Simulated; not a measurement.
# AlH2O (quartet): PBE, r2SCAN, PBE0, B3LYP, CAM-B3LYP over vertical spin and charge gaps and displaced geometries, cc-pVDZ, part 2 of 3

Gaussian basis; cc-pVDZ, all electrons in the functionals.

**15. r2SCAN, displaced geometry v2**

in.yaml reads:

```yaml
crystal:
  periodic: [false, false, false]
  atoms:
    - {symbol: Al, position_ang: [0.060716, -0.000662, 0.648845]}
    - {symbol: O, position_ang: [-0.104158, 0.007712, -1.086095]}
    - {symbol: H, position_ang: [-0.027538, -1.646810, -0.073574]}
    - {symbol: H, position_ang: [0.055571, 1.542116, -0.055360]}
basis:
  gaussian: {orbitals: cc-pVDZ}
magnetization: {spin_polarized: true, initial_magnetization: 3}
hamiltonian: {xc: {name: r2SCAN}}
output: {forces: true}
```

On the command line:

```console
> dft run in.yaml --threads 1 --pin off --events-out ev --progress --plain --max-ram 2393MiB
```

Output:

```text
Functional definition: r2SCAN
  name "r2SCAN"
  cite "Furness, Kaplan, Ning, Perdew & Sun, J. Phys. Chem. Lett. 11, 8208 (2020) doi:10.1021/acs.jpclett.0c02405"
  cite "Furness, Kaplan, Ning, Perdew & Sun, J. Phys. Chem. Lett. 11, 9248 (2020) doi:10.1021/acs.jpclett.0c03077"
  parent r2scan
  parameter k0 = 0.174
  parameter k1 = 0.065
  parameter a1 = 4.9479
  exchange = r2scan_x(k0 = k0, k1 = k1, a1 = a1)
  correlation = r2scan_c
504 factors; their error is unknown
mean field evaluation 1: about -8664.6151 eV, gradient 3.2e1 eV
mean field evaluation 2: about -8569.5680 eV, gradient 1.2e2 eV
mean field evaluation 4: about -8668.9175 eV, gradient 7.0e0 eV
mean field evaluation 8: about -8669.1826 eV, gradient 1.4e-1 eV
mean field evaluation 16: about -8669.1528 eV, gradient 2.4e-4 eV
mean field -8669.15276626 eV, -318.5854879974 hartree, gradient 6.2e-5 eV, S^2 3.773880; 3 other end points of the search recorded, 0 dependent functions left out
the calculation of the forces begins
reference -8669.15278018 eV, -318.5854885087 hartree; 13, 10 occupied and 29, 32 virtual orbitals, 504 factors
Total energy: -8669.15278018 eV, -318.5854885087 hartree
Atom 0 at     0.060716    -0.000662     0.648845 Å, force     0.067684    -0.372136     1.120085 eV/Å
Atom 1 at    -0.104158     0.007712    -1.086095 Å, force    -0.109458    -0.131431    -0.941492 eV/Å
Atom 2 at    -0.027538    -1.646810    -0.073574 Å, force     0.009255    -0.179762    -0.050205 eV/Å
Atom 3 at     0.055571     1.542116    -0.055360 Å, force     0.032519     0.683329    -0.128388 eV/Å
Dipole moment:     0.040322    -0.002226     0.441349 e Å
```

Wall time 3.3 s (1 thread of Arm Neoverse V2, shared host).

From the report: ⟨S²⟩ of the determinant 3.774 (pure quartet: 3.75).

From charge 0, quartet: +0.034 eV.

**16. PBE0, charge 0, quartet**

in.yaml reads:

```yaml
crystal:
  periodic: [false, false, false]
  atoms:
    - {symbol: Al, position_ang: [0.000000, 0.000000, 0.653528]}
    - {symbol: O, position_ang: [0.000000, 0.000000, -1.093006]}
    - {symbol: H, position_ang: [0.000000, -1.622098, -0.072304]}
    - {symbol: H, position_ang: [0.000000, 1.622098, -0.072304]}
basis:
  gaussian: {orbitals: cc-pVDZ}
magnetization: {spin_polarized: true, initial_magnetization: 3}
hamiltonian: {xc: {name: PBE0}}
output: {forces: true, orbitals: {seedname: orbitals}}
```

The command is unchanged.

Output:

```text
Functional definition: PBE0
  name "PBE0"
  cite "Adamo & Barone, J. Chem. Phys. 110, 6158 (1999) doi:10.1063/1.478522"
  cite "Perdew, Burke & Ernzerhof, Phys. Rev. Lett. 77, 3865 (1996) doi:10.1103/PhysRevLett.77.3865"
  parent pbe
  parameter a = 0.25
  parameter kappa = 0.804
  parameter beta = 0.06672455060314922
  exchange = (1 - a)*pbe_x(kappa = kappa, mu = beta*pi^2/3) + a*exact_x
  correlation = pbe_c(beta = beta)
397 factors; integrals over basis functions are off by at most 1.1e-3 eV
mean field evaluation 1: about -8661.4576 eV, gradient 2.9e1 eV
mean field evaluation 2: about -8621.2582 eV, gradient 9.0e1 eV
mean field evaluation 4: about -8665.2063 eV, gradient 2.8e0 eV
mean field evaluation 8: about -8665.3096 eV, gradient 2.0e-1 eV
mean field evaluation 16: about -8665.3099 eV, gradient 4.3e-4 eV
mean field -8665.30987454 eV, -318.4442643315 hartree, gradient 6.9e-6 eV, S^2 3.770631; 1 other end points of the search recorded, 0 dependent functions left out
the calculation of the forces begins
reference -8665.30990180 eV, -318.4442653332 hartree; 13, 10 occupied and 29, 32 virtual orbitals, 397 factors
Total energy: -8665.30990180 eV, -318.4442653332 hartree
Atom 0 at     0.000000     0.000000     0.653528 Å, force     0.000000    -0.000000     1.039203 eV/Å
Atom 1 at     0.000000     0.000000    -1.093006 Å, force    -0.000000     0.000000    -1.064040 eV/Å
Atom 2 at     0.000000    -1.622098    -0.072304 Å, force    -0.000000    -0.143601     0.012419 eV/Å
Atom 3 at     0.000000     1.622098    -0.072304 Å, force    -0.000000     0.143601     0.012419 eV/Å
Dipole moment:     0.000000     0.000000     0.434922 e Å
```

It took 1.5 s on 1 thread of Arm Neoverse V2, shared host.

From the report: ⟨S²⟩ of the determinant 3.771 (pure quartet: 3.75).

**17. PBE0, charge 0, doublet**

in.yaml, as its differences from that of step 16:

```diff
@@ -9,4 +9,4 @@
   gaussian: {orbitals: cc-pVDZ}
-magnetization: {spin_polarized: true, initial_magnetization: 3}
+magnetization: {spin_polarized: true, initial_magnetization: 1}
 hamiltonian: {xc: {name: PBE0}}
-output: {forces: true, orbitals: {seedname: orbitals}}
+output: {orbitals: {seedname: orbitals}}
```

Same command.

Output (excerpt; [...] marks lines left out):

```text
Functional definition: PBE0
  name "PBE0"
  cite "Adamo & Barone, J. Chem. Phys. 110, 6158 (1999) doi:10.1063/1.478522"
  cite "Perdew, Burke & Ernzerhof, Phys. Rev. Lett. 77, 3865 (1996) doi:10.1103/PhysRevLett.77.3865"
  parent pbe
[...]
393 factors; integrals over basis functions are off by at most 1.1e-3 eV
[...]
mean field -8666.56908547 eV, -318.4905394794 hartree, gradient 2.9e-5 eV, S^2 0.814850; 3 other end points of the search recorded, 0 dependent functions left out
reference -8666.56911061 eV, -318.4905404033 hartree; 12, 11 occupied and 30, 31 virtual orbitals, 393 factors
Total energy: -8666.56911061 eV, -318.4905404033 hartree
```

Wall time 1.8 s (1 thread of Arm Neoverse V2, shared host).

From the report: ⟨S²⟩ of the determinant 0.815 (pure doublet: 0.75).

From charge 0, quartet: -1.259 eV.

**18. PBE0, charge 0, sextet**

in.yaml, as its differences from that of step 17:

```diff
@@ -9,3 +9,3 @@
   gaussian: {orbitals: cc-pVDZ}
-magnetization: {spin_polarized: true, initial_magnetization: 1}
+magnetization: {spin_polarized: true, initial_magnetization: 5}
 hamiltonian: {xc: {name: PBE0}}
```

Same command.

Output (excerpt; [...] marks lines left out):

```text
Functional definition: PBE0
  name "PBE0"
  cite "Adamo & Barone, J. Chem. Phys. 110, 6158 (1999) doi:10.1063/1.478522"
  cite "Perdew, Burke & Ernzerhof, Phys. Rev. Lett. 77, 3865 (1996) doi:10.1103/PhysRevLett.77.3865"
  parent pbe
[...]
397 factors; integrals over basis functions are off by at most 1.1e-3 eV
[...]
mean field -8660.98044839 eV, -318.2851608551 hartree, gradient 3.1e-5 eV, S^2 8.759508; 1 other end points of the search recorded, 0 dependent functions left out
reference -8660.98047708 eV, -318.2851619091 hartree; 14, 9 occupied and 28, 33 virtual orbitals, 397 factors
Total energy: -8660.98047708 eV, -318.2851619091 hartree
```

Run time: 1.1 s. Hardware: 1 thread of Arm Neoverse V2, shared host.

From the report: ⟨S²⟩ of the determinant 8.760 (pure sextet: 8.75).

From charge 0, quartet: +4.329 eV.

**19. PBE0, charge 1, triplet**

in.yaml, as its differences from that of step 18:

```diff
@@ -9,4 +9,5 @@
   gaussian: {orbitals: cc-pVDZ}
-magnetization: {spin_polarized: true, initial_magnetization: 5}
+total_charge: 1
+magnetization: {spin_polarized: true, initial_magnetization: 2}
 hamiltonian: {xc: {name: PBE0}}
-output: {orbitals: {seedname: orbitals}}
+output: {forces: true, orbitals: {seedname: orbitals}}
```

Launched as before.

Output:

```text
Functional definition: PBE0
  name "PBE0"
  cite "Adamo & Barone, J. Chem. Phys. 110, 6158 (1999) doi:10.1063/1.478522"
  cite "Perdew, Burke & Ernzerhof, Phys. Rev. Lett. 77, 3865 (1996) doi:10.1103/PhysRevLett.77.3865"
  parent pbe
  parameter a = 0.25
  parameter kappa = 0.804
  parameter beta = 0.06672455060314922
  exchange = (1 - a)*pbe_x(kappa = kappa, mu = beta*pi^2/3) + a*exact_x
  correlation = pbe_c(beta = beta)
393 factors; integrals over basis functions are off by at most 1.1e-3 eV
mean field evaluation 1: about -8627.8281 eV, gradient 7.8e1 eV
mean field evaluation 2: about -8408.8366 eV, gradient 1.4e2 eV
mean field evaluation 4: about -8655.1320 eV, gradient 1.8e1 eV
mean field evaluation 8: about -8657.0657 eV, gradient 3.2e-1 eV
mean field evaluation 16: about -8657.1279 eV, gradient 1.5e-3 eV
mean field evaluation 32: about -8656.9046 eV, gradient 1.4e0 eV
mean field -8657.12791643 eV, -318.1435829169 hartree, gradient 1.3e-5 eV, S^2 2.014803; 2 other end points of the search recorded, 0 dependent functions left out
the calculation of the forces begins
reference -8657.12794259 eV, -318.1435838782 hartree; 12, 10 occupied and 30, 32 virtual orbitals, 393 factors
Total energy: -8657.12794259 eV, -318.1435838782 hartree
Atom 0 at     0.000000     0.000000     0.653528 Å, force     0.000000     0.000000    -0.094127 eV/Å
Atom 1 at     0.000000     0.000000    -1.093006 Å, force    -0.000000    -0.000000    -2.022555 eV/Å
Atom 2 at     0.000000    -1.622098    -0.072304 Å, force    -0.000000     0.859199     1.058341 eV/Å
Atom 3 at     0.000000     1.622098    -0.072304 Å, force     0.000000    -0.859199     1.058341 eV/Å
Dipole moment:     0.000000     0.000000     1.002009 e Å
```

Run time: 1.9 s. Hardware: 1 thread of Arm Neoverse V2, shared host.

From the report: ⟨S²⟩ of the determinant 2.015 (pure triplet: 2.00).

From charge 0, quartet: +8.182 eV.

Orbitals, density, ELF and potential are computed afterwards from the orbital file.

Frontier orbitals at PBE0/cc-pVDZ (alpha spin), with the share of their density that lies nearest to each atom:

| orbital | energy (eV) | lies on |
| --- | --- | --- |
| HOMO | -14.54 | O2 31 %; H3, H4 about 29 % each; Al1 11 % |
| LUMO | -10.32 | Al1 56 %; H3, H4 about 21 % each |

ELF in a plane through or near 4 of the atoms.

Ten even steps from '0' (0.00) to '9' (1.00):
```
0000000000000000000000000000
0000000000000000000000000000
0000000000011001100000000000
0000000024665335664200000000
0000000368986446888630000000
0000015899951001699985100000
0000158999921441299998510000
0000599999905774199999950000
0000799999914764199999970000
0000899999941111499999980000
0000899999833333389999970000
0000489985257667525899840000
0000156531177237611356510000
0000000000268777620000000000
0000000000156776510000000000
0000000000012332100000000000
0000000000000110000000000000
0000000000000000000000000000
0000000000000000000000000000
0000000000000000000000000000
```
The map spans 8.4 Å across and 7.1 Å up, centred on the molecule. Atoms in the plane (x, y in Å): Al1 (0.0, 0.8), O2 (0.0, -0.9), H3 (-1.6, 0.1), H4 (1.6, 0.1).

log10 of the density (e/Å³) in the same plane.

Ten even steps from '0' (-4.0) to '9' (1.5):
```
0000000000000000000000000000
0000000011111111111100000000
0000000112222222222110000000
0000011223333333333221100000
0000112233444444443322110000
0001123344555555554433210000
0001233445556776655443321000
0011334556668998666554331100
0012345566668998666655432100
0012345677666666667765432100
0012345666666776666665432100
0001234555567887655554321000
0001233445578998755443321000
0000122334567887654332210000
0000011223456776643221100000
0000000112345555432100000000
0000000001234444321000000000
0000000000012222100000000000
0000000000000000000000000000
0000000000000000000000000000
```
The map spans 8.4 Å across and 7.1 Å up, centred on the molecule. Atoms in the plane (x, y in Å): Al1 (0.0, 0.8), O2 (0.0, -0.9), H3 (-1.6, 0.1), H4 (1.6, 0.1).

On the surface of density 0.002 e/bohr³ the electrostatic potential runs from 3.91 V near O2 to 11.11 V near Al1.

The spin density lies nearest to O2 63 %; H3, H4 about 13 % each; Al1 11 %.

**20. PBE0, charge 1, quintet**

in.yaml, as its differences from that of step 19:

```diff
@@ -10,3 +10,3 @@
 total_charge: 1
-magnetization: {spin_polarized: true, initial_magnetization: 2}
+magnetization: {spin_polarized: true, initial_magnetization: 4}
 hamiltonian: {xc: {name: PBE0}}
```

The command is unchanged.

Output:

```text
Functional definition: PBE0
  name "PBE0"
  cite "Adamo & Barone, J. Chem. Phys. 110, 6158 (1999) doi:10.1063/1.478522"
  cite "Perdew, Burke & Ernzerhof, Phys. Rev. Lett. 77, 3865 (1996) doi:10.1103/PhysRevLett.77.3865"
  parent pbe
  parameter a = 0.25
  parameter kappa = 0.804
  parameter beta = 0.06672455060314922
  exchange = (1 - a)*pbe_x(kappa = kappa, mu = beta*pi^2/3) + a*exact_x
  correlation = pbe_c(beta = beta)
393 factors; integrals over basis functions are off by at most 1.1e-3 eV
mean field evaluation 1: about -8646.0623 eV, gradient 4.4e1 eV
mean field evaluation 2: about -8592.1982 eV, gradient 9.3e1 eV
mean field evaluation 4: about -8654.5066 eV, gradient 2.3e0 eV
mean field evaluation 8: about -8654.6118 eV, gradient 4.1e-2 eV
mean field evaluation 16: about -8654.6119 eV, gradient 2.6e-5 eV
mean field -8654.61186312 eV, -318.0511196631 hartree, gradient 2.6e-5 eV, S^2 6.012868; 1 other end points of the search recorded, 0 dependent functions left out
the calculation of the forces begins
reference -8654.61189161 eV, -318.0511207099 hartree; 13, 9 occupied and 29, 33 virtual orbitals, 393 factors
Total energy: -8654.61189161 eV, -318.0511207099 hartree
Atom 0 at     0.000000     0.000000     0.653528 Å, force     0.000000    -0.000000     4.433348 eV/Å
Atom 1 at     0.000000     0.000000    -1.093006 Å, force     0.000000     0.000000    -3.420277 eV/Å
Atom 2 at     0.000000    -1.622098    -0.072304 Å, force    -0.000000    -1.087152    -0.506536 eV/Å
Atom 3 at     0.000000     1.622098    -0.072304 Å, force    -0.000000     1.087152    -0.506536 eV/Å
Dipole moment:     0.000000     0.000000     0.477815 e Å
```

It took 1.3 s on 1 thread of Arm Neoverse V2, shared host.

From the report: ⟨S²⟩ of the determinant 6.013 (pure quintet: 6.00).

From charge 0, quartet: +10.698 eV.

**21. PBE0, displaced geometry v1**

in.yaml reads:

```yaml
crystal:
  periodic: [false, false, false]
  atoms:
    - {symbol: Al, position_ang: [0.000487, 0.005213, 0.659235]}
    - {symbol: O, position_ang: [-0.000346, -0.010930, -1.098452]}
    - {symbol: H, position_ang: [0.047618, -1.573718, -0.120363]}
    - {symbol: H, position_ang: [-0.055159, 1.607664, -0.090561]}
basis:
  gaussian: {orbitals: cc-pVDZ}
magnetization: {spin_polarized: true, initial_magnetization: 3}
hamiltonian: {xc: {name: PBE0}}
output: {forces: true, orbitals: {seedname: orbitals}}
```

Launched as before.

Output:

```text
Functional definition: PBE0
  name "PBE0"
  cite "Adamo & Barone, J. Chem. Phys. 110, 6158 (1999) doi:10.1063/1.478522"
  cite "Perdew, Burke & Ernzerhof, Phys. Rev. Lett. 77, 3865 (1996) doi:10.1103/PhysRevLett.77.3865"
  parent pbe
  parameter a = 0.25
  parameter kappa = 0.804
  parameter beta = 0.06672455060314922
  exchange = (1 - a)*pbe_x(kappa = kappa, mu = beta*pi^2/3) + a*exact_x
  correlation = pbe_c(beta = beta)
394 factors; integrals over basis functions are off by at most 1.1e-3 eV
mean field evaluation 1: about -8661.5303 eV, gradient 2.9e1 eV
mean field evaluation 2: about -8621.2945 eV, gradient 9.1e1 eV
mean field evaluation 4: about -8665.2043 eV, gradient 2.7e0 eV
mean field evaluation 8: about -8665.3048 eV, gradient 1.9e-1 eV
mean field evaluation 16: about -8665.3051 eV, gradient 9.0e-4 eV
mean field evaluation 32: about -8665.2866 eV, gradient 1.7e0 eV
mean field -8665.30510637 eV, -318.4440891042 hartree, gradient 4.5e-6 eV, S^2 3.769800; 2 other end points of the search recorded, 0 dependent functions left out
the calculation of the forces begins
reference -8665.30513373 eV, -318.4440901097 hartree; 13, 10 occupied and 29, 32 virtual orbitals, 394 factors
Total energy: -8665.30513373 eV, -318.4440901097 hartree
Atom 0 at     0.000487     0.005213     0.659235 Å, force     0.002840     0.035363     0.850920 eV/Å
Atom 1 at    -0.000346    -0.010930    -1.098452 Å, force    -0.001280     0.108007    -0.968553 eV/Å
Atom 2 at     0.047618    -1.573718    -0.120363 Å, force     0.006330    -0.296804     0.087269 eV/Å
Atom 3 at    -0.055159     1.607664    -0.090561 Å, force    -0.007890     0.153434     0.030364 eV/Å
Dipole moment:     0.000684     0.002860     0.443505 e Å
```

Run time: 2.2 s. Hardware: 1 thread of Arm Neoverse V2, shared host.

From the report: ⟨S²⟩ of the determinant 3.770 (pure quartet: 3.75).

From charge 0, quartet: +0.005 eV.

**22. PBE0, displaced geometry v2**

in.yaml reads:

```yaml
crystal:
  periodic: [false, false, false]
  atoms:
    - {symbol: Al, position_ang: [0.060716, -0.000662, 0.648845]}
    - {symbol: O, position_ang: [-0.104158, 0.007712, -1.086095]}
    - {symbol: H, position_ang: [-0.027538, -1.646810, -0.073574]}
    - {symbol: H, position_ang: [0.055571, 1.542116, -0.055360]}
basis:
  gaussian: {orbitals: cc-pVDZ}
magnetization: {spin_polarized: true, initial_magnetization: 3}
hamiltonian: {xc: {name: PBE0}}
output: {forces: true, orbitals: {seedname: orbitals}}
```

Launched as before.

Output:

```text
Functional definition: PBE0
  name "PBE0"
  cite "Adamo & Barone, J. Chem. Phys. 110, 6158 (1999) doi:10.1063/1.478522"
  cite "Perdew, Burke & Ernzerhof, Phys. Rev. Lett. 77, 3865 (1996) doi:10.1103/PhysRevLett.77.3865"
  parent pbe
  parameter a = 0.25
  parameter kappa = 0.804
  parameter beta = 0.06672455060314922
  exchange = (1 - a)*pbe_x(kappa = kappa, mu = beta*pi^2/3) + a*exact_x
  correlation = pbe_c(beta = beta)
395 factors; integrals over basis functions are off by at most 1.1e-3 eV
mean field evaluation 1: about -8661.6159 eV, gradient 2.8e1 eV
mean field evaluation 2: about -8625.7514 eV, gradient 8.6e1 eV
mean field evaluation 4: about -8665.1815 eV, gradient 2.6e0 eV
mean field evaluation 8: about -8665.2789 eV, gradient 1.9e-1 eV
mean field evaluation 16: about -8665.2792 eV, gradient 2.3e-3 eV
mean field evaluation 32: about -8665.2603 eV, gradient 1.8e0 eV
mean field -8665.27917153 eV, -318.4431360164 hartree, gradient 4.7e-5 eV, S^2 3.769657; 2 other end points of the search recorded, 0 dependent functions left out
the calculation of the forces begins
reference -8665.27919896 eV, -318.4431370244 hartree; 13, 10 occupied and 29, 32 virtual orbitals, 395 factors
Total energy: -8665.27919896 eV, -318.4431370244 hartree
Atom 0 at     0.060716    -0.000662     0.648845 Å, force     0.089792    -0.365746     1.363845 eV/Å
Atom 1 at    -0.104158     0.007712    -1.086095 Å, force    -0.138895    -0.152027    -1.226615 eV/Å
Atom 2 at    -0.027538    -1.646810    -0.073574 Å, force     0.014012    -0.090347    -0.038501 eV/Å
Atom 3 at     0.055571     1.542116    -0.055360 Å, force     0.035092     0.608120    -0.098730 eV/Å
Dipole moment:     0.037184    -0.004046     0.417173 e Å
```

It took 1.8 s on 1 thread of Arm Neoverse V2, shared host.

From the report: ⟨S²⟩ of the determinant 3.770 (pure quartet: 3.75).

From charge 0, quartet: +0.031 eV.

Orbitals, density, ELF and potential are computed afterwards from the orbital file.

Frontier orbitals at PBE0/cc-pVDZ (alpha spin), with the share of their density that lies nearest to each atom:

```csv
orbital,energy (eV),lies on
HOMO-1,-7.91,"O2 40 %; H3, H4 about 26 % each; Al1 8 %"
HOMO,-5.84,"Al1 58 %; H3, H4 about 20 % each"
LUMO,-1.80,"Al1 69 %; H3, H4 about 10 % each; O2 10 %"
```

ELF in a plane through or near 4 of the atoms.

Ten even steps from ' ' (0.00) to '@' (1.00):
```
                      ..::----::..                      
                  ..==##%%@@@@%%##==..                  
                ..--**@@@@@@@@@@@@**--..                
                ..--**@@@@@@@@@@@@##--..                
                ..--**@@@@@@@@@@@@**--..                
              ....--++++==----==**++::..                
          ..--========::..----..::====------::          
        ==%%@@@@@@@@##..++**##++  **%%@@@@@@%%++        
      ..##@@@@@@@@@@%%..++####==..%%@@@@@@@@@@%%::      
      ::@@@@@@@@@@@@@@--........--@@@@@@@@@@@@@@--      
      ::@@@@@@@@@@@@%%----======--%%@@@@@@@@@@@@--      
        ##@@@@@@%%**--++##****##++--**@@@@@@@@%%..      
        ==##%%##==::::##**----##**..::++##@@%%++        
          ....      ::##%%####%%**..    ..----..        
                    ::**########++..                    
                      ::--====--::                      
                        ........                        
                                                        
                                                        
                                                        
```
The map spans 8.4 Å across and 7.1 Å up, centred on the molecule. Atoms in the plane (x, y in Å): Al1 (0.0, 0.8), O2 (0.0, -1.0), H3 (1.6, 0.1), H4 (-1.6, 0.1).

log10 of the density (e/Å³) in the same plane.

Ten even steps from ' ' (-4.0) to '@' (1.9):
```
              ......::::::::::::::::......              
            ....::::::------------::::::....            
          ....::::::------====------::::::....          
        ....::::------============------::::....        
        ....::::----====++++++++====----::::....        
      ..::::----======++++++++++++====------::::..      
      ..::----======++++**####**++++======----::..      
    ..::----==++++++++**%%@@@@##++++++++++==----::..    
    ..::--====++********%%@@@@##********++++==--::..    
    ..::--==++******************++********++==--::....  
    ..::--==++++************************++++==--::..    
    ..::----==++++++++**########**++++++++====--::..    
    ....::----====++++**##%%%%##**++========--::....    
      ..::::::----==++**########**====------::::..      
        ....::::----==++********++==----::::....        
            ....::::--====++++====--::......            
                ....::----====----::....                
                      ..::::::::..                      
                                                        
                                                        
```
The map spans 8.4 Å across and 7.1 Å up, centred on the molecule. Atoms in the plane (x, y in Å): Al1 (0.0, 0.8), O2 (0.0, -1.0), H3 (1.6, 0.1), H4 (-1.6, 0.1).

On the surface of density 0.002 e/bohr³ the electrostatic potential runs from -1.06 V near O2 to 2.29 V near Al1.

The spin density lies nearest to O2 38 %; Al1 27 %; H3, H4 about 18 % each.

(Continued in part 3 of 3.)
